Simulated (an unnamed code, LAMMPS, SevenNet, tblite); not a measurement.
Ladder of methods for the bulk modulus B0 of zinc-blende ZnSe

Reference value: 62.4 GPa (measured, temperature not stated, no zero-point or thermal correction, sources range from 62.4 to 69.3; as tabulated in Toher et al. (2017), arXiv:1611.05714).

```csv
level (code),value (GPa),cell (Å³/atom),difference (%)
"ionic model grunwald2012 (rigid ions, LAMMPS)",65.0,25.07,+4.2
GFN1-xTB (tblite),44.8,25.26,-28
SevenNet-l3i5 (SevenNet),58.0,23.64,-7.1
LDA (unnamed code),71.6,21.57,+14.7
PBE (unnamed code),56.7,23.55,-9.1
PBEsol (unnamed code),65.1,22.35,+4.3
r²SCAN (unnamed code),65.3,22.73,+4.6
HSE06 (unnamed code),62.1,23.16,-0.5
PBE0 (unnamed code),63.1,23.09,+1.1
```

Leaving aside ionic model grunwald2012, which was not fitted to ZnSe: The reference's temperature isn't stated, so close values are not ranked against it. Furthest off: GFN1-xTB (-28 %).

The measured value isn't corrected to a static lattice, so vibrations enter the comparison. A static lattice is as a rule stiffer than a warm one, by over a tenth in soft solids.  GFN1-xTB: the method was fitted mainly to molecules. GFN1-xTB: the run uses a supercell at the zone centre in place of a k mesh. Each level is taken at its own relaxed cell. Cutoffs and k meshes differ between the levels. The unnamed code's density-functional and Hartree–Fock values are scalar-relativistic unless marked +SOC, with PAW data made under PBE.

The ionic model grunwald2012 joins parameters made for ZnS and CdS with a set for CdSe, and gets its Zn–Se terms by Lorentz–Berthelot mixing. ZnSe thus lies outside its fit, and a close bulk modulus can be chance. Machine-learned potentials (SevenNet-l3i5) are trained on DFT data, which may include these solids.

Differences are worked out from the printed values.

The unnamed code is a first-principles code.
